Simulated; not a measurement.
**The first electron to leave Al²⁺**

Aim: remove one electron from each of the outer sub-shells of Al²⁺ ([Ne] 3s1) in turn, let the ion relax, and find the cheapest removal. The parent's configuration is the lowest that an earlier search found at this level.

Program: a radial shooting solver on a logarithmic mesh, Libxc functionals. Level of theory: non-relativistic Kohn-Sham, PBE, spin-polarised, spherical densities, point nucleus; open shells are filled with parallel spins first. These are calculated values, not measurements, unless marked.

1 further run of the same task is left out (set aside as unsound or not needed).

## Step 1: What is computed

- element: aluminium (Z = 13)
- charge: +2
- electrons: 11
- configuration: [Ne] 3s1

The outer shells:

Al²⁺
```
[Ne] core
3s [↑ ]
```

## Step 2: The parent, Al²⁺

From an earlier run at this level the parent has E = -241.323470 hartree and these outer levels (eV):

| level | occupation | energy (eV) |
| --- | --- | --- |
| 1s up | 1 | -1528.8 |
| 1s down | 1 | -1528.7 |
| 2s up | 1 | -128.35 |
| 2s down | 1 | -128.10 |
| 2p up | 3 | -90.332 |
| 2p down | 3 | -90.082 |
| 3s up | 1 | -24.440 |

## Step 3: Remove 3s: [Ne]

Settings of this run:

```text
Z 13
configuration [Ne]
relativity non-relativistic
functional pbe,pbe
spin polarised
nucleus point
```

## Step 4: Remove 2p: [He] 2s2 2p5 3s1

Settings of this run:

```text
Z 13
configuration [He] 2s2 2p5 3s1
relativity non-relativistic
functional pbe,pbe
spin polarised
nucleus point
```

## Step 5: Remove 2s: [He] 2s1 2p6 3s1

Settings of this run:

```text
Z 13
configuration [He] 2s1 2p6 3s1
relativity non-relativistic
functional pbe,pbe
spin polarised
nucleus point
```

## Step 6: Remove 1s: 1s1 2s2 2p6 3s1

Settings of this run:

```text
Z 13
configuration 1s1 2s2 2p6 3s1
relativity non-relativistic
functional pbe,pbe
spin polarised
nucleus point
```

Before running it: what results should come out? Wanted: for each run, case; final configuration; Δ-SCF; −ε of the level emptied.

**Answer**, as computed:

| case | final configuration | Δ-SCF (eV) | −ε of the level emptied (eV) |
| --- | --- | --- | --- |
| remove 3s | [Ne] | 28.822 | 24.440 |
| remove 2p | [He] 2s2 2p5 3s1 | 105.23 | 90.082 |
| remove 2s | [He] 2s1 2p6 3s1 | 142.52 | 128.10 |
| remove 1s | 1s1 2s2 2p6 3s1 | 1586.8 | 1528.7 |

In words: The 3s electron leaves first, at 28.822 eV; the next cheapest, 2p, costs 105.23 eV. 3s is also the highest occupied level of the parent. NIST lists 28.448 eV (measured), between the same two configurations. 

**Sources of the measured values.**

From NIST: ionisation energy of Al²⁺ 28.4476 eV.

Timing: 5 timed runs behind this needed 0.06 to 0.08 s of wall time each (median 0.07 s), on one thread (processor not recorded).
